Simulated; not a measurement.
**Question.** BaF2 (fluorite, space group No. 225) is relaxed with plane-wave PAW PBE. What lattice parameters of the conventional cell result?

**Answer.** a = 6.246 Å.

**Question.** Is it a metal or does it have a gap at this level?

**Answer.** A gap of 6.73 eV, indirect.

Measured, for comparison: gap (eV) 10.50 [temperature not stated; as given in Andrés Aguado, Andrés Ayuela, José M. López et al., Journal of the Physical Society of Japan (1999), arXiv:cond-mat/9901145] against 6.73. The calculation is for a static lattice.

Space group Fm-3m (fluorite). Symmetry was held in the PBE relaxation. Scalar-relativistic: spin–orbit coupling is off unless named, which matters more the heavier the elements.

Potentials: the later of the program's two PAW sets.
